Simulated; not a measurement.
In DFT-PBE with PAW potentials, PdS in the tetragonal phase (P4_2/m; Pd on 4j, Pd on 2e, Pd on 2c, S on 8k) relaxes to a = 6.512 Å, c = 6.668 Å. Pd on 4j has 4 nearest neighbours from 2.36 Å (square planar); Pd on 2e has 4 nearest neighbours from 2.37 Å (square planar); Pd on 2c has 4 nearest neighbours from 2.34 Å (square planar). Its formation energy from the elements is -0.38 eV/atom, with no fitted shifts.

Electronic character: no gap, with almost no states at the Fermi level (zero-gap or semimetallic).

Measured, for comparison: gap (eV) 1.56 [optical gap; temperature not stated; as given in Muhammad Ali Ehsan, Huang Nay Ming, Vickie McKee et al., New Journal of Chemistry (2014), doi:10.1039/c4nj00564c] against 0.00 (no spin–orbit coupling); ΔH_f (eV/atom) -0.37 [room temperature; 298 K; as given in Amanda Wang, Ryan Kingsbury, Matthew McDermott et al., Scientific Reports (2021), doi:10.1038/s41598-021-94550-5] against -0.38. The calculation is for a static lattice.

The first step of the workflow began from a Materials Project structure, measured or hypothetical; the Crystallography Open Database files this formula in space group No. 84, but the cells were not matched. Whether it is the stable phase at ambient conditions was not checked. The cell was relaxed with PBE under the symmetry of its start; its stability against distortions is not shown here. No spin polarisation was allowed. The references are the lowest solids computed at this level, not always the standard phases. Spin–orbit coupling is left out wherever it is not named.

Potentials: the later of the program's two PAW sets.
